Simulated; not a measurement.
**ZnGa₂Te₄ (I-4, No. 82; cell taken from a computed entry)**

Calculation: PBEsol+SOC (plane waves, PAW).

Run with plane-wave cutoff 520 eV, 8×8×8 k mesh, Fermi–Dirac smearing 0.01 eV, PAW data made under PBE.

Cell (relaxed with PBEsol):

```
CELL_PARAMETERS angstrom
     -2.96395     2.96395     5.89184
      2.96395    -2.96395     5.89184
      2.96395     2.96395    -5.89184
ATOMIC_POSITIONS crystal
  Zn 0.00000 0.00000 0.00000
  Ga 0.50000 0.50000 0.00000
  Ga 0.25000 0.75000 0.50000
  Te 0.40560 0.90434 0.04028
  Te 0.09566 0.13594 0.50126
  Te 0.86406 0.36532 0.95972
  Te 0.63468 0.59440 0.49874
```

```yaml
band_gap: 0.67 eV (indirect)
smallest_direct_gap_on_the_k_points_sampled: 0.83 eV
```

Measured, for comparison: band gap 1.35 eV (temperature not stated, the source names no phase, not corrected to a static lattice; as tabulated in Kim et al. (2020), doi:10.1038/s41597-020-00723-8). Computed (rounded) less measured: band gap -0.68 eV.

Cost on a shared machine: very roughly 50 core-minutes.
